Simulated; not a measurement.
# AlCO+ (quintet): from Hartree-Fock to the top rungs, def2-QZVPP

Aim: climb from Hartree-Fock through coupled cluster for AlCO+ (quintet) at one geometry and basis, and see what each rung misses.

Program: an electronic-structure code, Gaussian basis. Level of theory: def2-QZVPP, core rule «outside noble gas», up to 7 orbitals frozen. These are calculated values, not measurements.

To be run: UHF; ROHF; CCSD(T) on UHF.

## Step 1: The system

The geometry is a PBE0/def2-TZVP stationary point (not a proven minimum) of the parent state, kept for this charge and spin.

3 atoms, charge 1, spin multiplicity 5.

Atoms are counted from 1 here; the program's logs count them from 0.

Bond lengths: Al1–C2 1.847 Å, C2–O3 1.158 Å. Angles: Al1–C2–O3 180.0°.

As a file:

```xyz
3
CAlO
Al    0.0000    0.0000    1.6172
C     0.0000    0.0000   -0.2294
O     0.0000    0.0000   -1.3878
```

In the tables R marks a restricted open-shell determinant and U an unrestricted one; energies count from the table's Hartree-Fock row.

## Step 2: UHF

Input file in.yaml:

```yaml
crystal:
  periodic: [false, false, false]
  atoms:
    - {symbol: Al, position_ang: [0.000000, 0.000000, 1.617200]}
    - {symbol: C, position_ang: [0.000000, 0.000000, -0.229400]}
    - {symbol: O, position_ang: [0.000000, 0.000000, -1.387800]}
basis:
  gaussian: {orbitals: "def2-QZVPP.json"}
total_charge: 1
magnetization: {spin_polarized: true, initial_magnetization: 4}
hamiltonian: {xc: hf}
output: {orbitals: {seedname: orbitals}}
```

On the command line:

```console
$ dft run in.yaml --threads 1 --pin off --events-out ev --progress --plain --max-ram 2393MiB
```

The program printed:

```text
Functional definition: HF
  name "HF"
  cite "Fock, Z. Phys. 61, 126 (1930) doi:10.1007/BF01340294"
  parent pbe
  exchange = exact_x
  correlation = 0
888 factors; their error is unknown
mean field evaluation 1: about -9628.1447 eV, gradient 3.8e1 eV
mean field evaluation 2: about -9630.4878 eV, gradient 3.6e1 eV
mean field evaluation 4: about -9635.7959 eV, gradient 3.0e0 eV
mean field evaluation 8: about -9636.0767 eV, gradient 8.1e-1 eV
mean field evaluation 16: about -9636.1847 eV, gradient 4.6e-1 eV
mean field evaluation 32: about -9638.8086 eV, gradient 4.9e-4 eV
mean field evaluation 64: about -9634.7654 eV, gradient 2.5e0 eV
mean field evaluation 96: about -9635.1724 eV, gradient 3.3e0 eV
mean field -9638.80713774 eV, -354.2196288936 hartree, gradient 1.7e-5 eV, S^2 6.019285; 4 other end points of the search recorded, 0 dependent functions left out
reference -9638.80713774 eV, -354.2196288936 hartree; 15, 11 occupied and 169, 173 virtual orbitals, 888 factors
Total energy: -9638.80713774 eV, -354.2196288936 hartree
```

Wall time 16 s (1 thread of Arm Neoverse V1, shared host); peak memory 0.34 GiB.

From the report: ⟨S²⟩ of the determinant 6.019 (pure quintet: 6.00).

## Step 3: ROHF

in.yaml, as its differences from that of step 2:

```diff
@@ -9,3 +9,3 @@
 total_charge: 1
-magnetization: {spin_polarized: true, initial_magnetization: 4}
+magnetization: {spin_polarized: false, initial_magnetization: 4}
 hamiltonian: {xc: hf}
```

Launched as before.

The program printed:

```text
Functional definition: HF
  name "HF"
  cite "Fock, Z. Phys. 61, 126 (1930) doi:10.1007/BF01340294"
  parent pbe
  exchange = exact_x
  correlation = 0
888 factors; their error is unknown
mean field evaluation 1: about -9627.9047 eV, gradient 4.9e1 eV
mean field evaluation 2: about -9597.6586 eV, gradient 9.2e1 eV
mean field evaluation 4: about -9635.3383 eV, gradient 2.7e0 eV
mean field evaluation 8: about -9635.3936 eV, gradient 2.3e-1 eV
mean field evaluation 16: about -9635.3944 eV, gradient 1.8e-1 eV
mean field evaluation 32: about -9638.0208 eV, gradient 1.4e1 eV
mean field evaluation 64: about -9637.1844 eV, gradient 1.1e1 eV
mean field evaluation 96: about -9633.4819 eV, gradient 8.0e0 eV
mean field -9638.52691200 eV, -354.2093307878 hartree, gradient 5.5e-5 eV, S^2 6.000000; 3 other end points of the search recorded, 0 dependent functions left out
reference -9638.52691200 eV, -354.2093307878 hartree; 15, 11 occupied and 169, 173 virtual orbitals, 888 factors
Total energy: -9638.52691200 eV, -354.2093307878 hartree
```

Run time: 12 s. Hardware: 1 thread of Arm Neoverse V1, shared host; peak memory 0.32 GiB.

## Step 4: CCSD(T) on UHF

in.yaml, as its differences from that of step 3:

```diff
@@ -9,4 +9,3 @@
 total_charge: 1
-magnetization: {spin_polarized: false, initial_magnetization: 4}
-hamiltonian: {xc: hf}
-output: {orbitals: {seedname: orbitals}}
+magnetization: {spin_polarized: true, initial_magnetization: 4}
+correlation: {method: ccsd_t, electrons: outside_noble_gas}
```

On the command line:

```console
$ dft run in.yaml --threads 4 --pin off --events-out ev --progress --plain --max-ram 9574MiB
```

The program printed:

```text
Functional definition: HF
  name "HF"
  cite "Fock, Z. Phys. 61, 126 (1930) doi:10.1007/BF01340294"
  parent pbe
  exchange = exact_x
  correlation = 0
1134 factors; integrals over basis functions are off by at most 9.2e-4 eV
mean field evaluation 1: about -9628.1933 eV, gradient 3.8e1 eV
mean field evaluation 2: about -9628.1958 eV, gradient 3.8e1 eV
mean field evaluation 4: about -9635.6006 eV, gradient 5.7e0 eV
mean field evaluation 8: about -9636.0632 eV, gradient 1.1e0 eV
mean field evaluation 16: about -9636.1848 eV, gradient 1.3e-1 eV
mean field evaluation 32: about -9636.4070 eV, gradient 1.9e0 eV
mean field evaluation 64: about -9636.1851 eV, gradient 5.9e-5 eV
mean field evaluation 96: about -9635.1535 eV, gradient 5.4e0 eV
mean field evaluation 128: about -9635.9389 eV, gradient 1.8e0 eV
mean field evaluation 160: about -9632.6703 eV, gradient 8.2e0 eV
mean field evaluation 192: about -9638.7982 eV, gradient 4.2e-1 eV
mean field evaluation 224: about -9635.4950 eV, gradient 6.3e0 eV
mean field evaluation 256: about -9635.8074 eV, gradient 1.5e-1 eV
mean field evaluation 288: about -9635.4326 eV, gradient 6.2e-2 eV
mean field evaluation 320: about -9636.2947 eV, gradient 1.3e-1 eV
mean field evaluation 352: about -9638.8074 eV, gradient 2.8e-3 eV
mean field evaluation 384: about -9638.3368 eV, gradient 2.1e0 eV
mean field evaluation 416: about -9637.7801 eV, gradient 3.2e0 eV
mean field evaluation 448: about -9633.2148 eV, gradient 2.5e-2 eV
mean field evaluation 480: about -9632.4705 eV, gradient 2.0e-1 eV
mean field evaluation 512: about -9630.9743 eV, gradient 4.8e0 eV
mean field evaluation 544: about -9631.5906 eV, gradient 2.4e-1 eV
mean field evaluation 576: about -9633.1446 eV, gradient 2.0e-1 eV
mean field evaluation 608: about -9632.9129 eV, gradient 1.8e-1 eV
mean field evaluation 640: about -9631.4838 eV, gradient 5.7e0 eV
mean field evaluation 672: about -9636.2954 eV, gradient 5.3e-3 eV
mean field evaluation 704: about -9635.8088 eV, gradient 9.4e-3 eV
mean field evaluation 736: about -9635.4327 eV, gradient 2.2e-3 eV
mean field evaluation 768: about -9634.6250 eV, gradient 3.9e0 eV
mean field evaluation 800: about -9638.8074 eV, gradient 8.9e-3 eV
mean field evaluation 832: about -9636.2934 eV, gradient 2.4e-1 eV
mean field evaluation 864: about -9635.2811 eV, gradient 6.8e0 eV
mean field evaluation 896: about -9635.4327 eV, gradient 3.8e-3 eV
mean field evaluation 928: about -9636.1825 eV, gradient 1.5e-1 eV
mean field evaluation 960: about -9637.3360 eV, gradient 3.5e0 eV
mean field evaluation 992: about -9635.4327 eV, gradient 4.4e-4 eV
mean field evaluation 1024: about -9632.5560 eV, gradient 1.9e1 eV
mean field evaluation 1056: about -9633.2148 eV, gradient 8.2e-4 eV
mean field evaluation 1088: about -9638.8074 eV, gradient 9.6e-3 eV
mean field evaluation 1120: about -9634.2723 eV, gradient 3.5e0 eV
mean field evaluation 1152: about -9634.7779 eV, gradient 1.8e-3 eV
mean field evaluation 1184: about -9635.4323 eV, gradient 1.5e-1 eV
mean field evaluation 1216: about -9634.7779 eV, gradient 6.6e-3 eV
mean field evaluation 1248: about -9632.9134 eV, gradient 1.3e-2 eV
mean field -9638.80737839 eV, -354.2196377376 hartree, gradient 2.3e-6 eV, S^2 6.019285; 14 other end points of the search recorded, 0 dependent functions left out
determinant -9638.80737839 eV, -354.2196377376 hartree, with singles and doubles -9648.56535588 eV, -354.5782367963 hartree
determinant -9636.29542690 eV, -354.1273252229 hartree, with singles and doubles -9645.56224062 eV, -354.4678743460 hartree
determinant -9636.18507447 eV, -354.1232698459 hartree, with singles and doubles -9646.83027893 eV, -354.5144738941 hartree
determinant -9635.80881430 eV, -354.1094425397 hartree, with singles and doubles -9646.82577201 eV, -354.5143082681 hartree
determinant -9635.43271892 eV, -354.0956212895 hartree, with singles and doubles -9644.71097499 eV, -354.4365909109 hartree
7 core orbitals not correlated: weight in the atoms' cores, before any rotation towards them, 1.000 or more for the frozen orbitals, at most 0.000 for the correlated occupied ones
reference -9638.80737839 eV, -354.2196377376 hartree; 8, 4 occupied and 169, 173 virtual orbitals, 1134 factors
second order -8.99219878 eV of doubles, -0.00000000 eV of singles
cycle   1  -9.59554717 eV  change    -1.1e0 eV  update   2.1e-2
cycle   2  -9.62318517 eV  change   -2.8e-2 eV  update   5.3e-3
cycle   3  -9.62259530 eV  change    5.9e-4 eV  update   2.3e-3
cycle   4  -9.62265064 eV  change   -5.5e-5 eV  update   8.1e-4
cycle   5  -9.62299348 eV  change   -3.4e-4 eV  update   3.9e-4
cycle   6  -9.62295597 eV  change    3.8e-5 eV  update   1.7e-4
cycle   7  -9.62294371 eV  change    1.2e-5 eV  update   7.2e-5
cycle   8  -9.62294103 eV  change    2.7e-6 eV  update   2.8e-5
cycle   9  -9.62293450 eV  change    6.5e-6 eV  update   1.2e-5
perturbative correction -0.39315858 eV, -0.0144483113 hartree
Total energy: -9648.82347147 eV, -354.5877223690 hartree
```

Wall time 58 s (4 threads of Arm Neoverse V1, shared host); peak memory 2 GiB.

From the report: ⟨S²⟩ of the determinant 6.019 (pure quintet: 6.00); correlation -10.0161 eV; T1 0.022; largest double amplitude 0.06.

## Step 5: The ladder

No level here is safe as a reference; UCCSD(T) serves as a yardstick only. 

Differences are taken before rounding.

| method | energy from the lowest RHF (kcal/mol) | from UCCSD(T) (kcal/mol) | time |
| --- | --- | --- | --- |
| RHF | 0.00 | +237.44 |  |
| UHF | -6.47 | +230.98 |  |
| UMP2 | -213.83 | +23.61 |  |
| UCCSD | -228.38 | +9.07 |  |
| UCCSD(T) | -237.44 | 0 | 58 s |

## Step 6: What came out

| quantity | value |
| --- | --- |
| UCCSD(T) below the RHF energy | -10.2966 eV |
| UMP2 from UCCSD(T) | +23.61 kcal/mol |
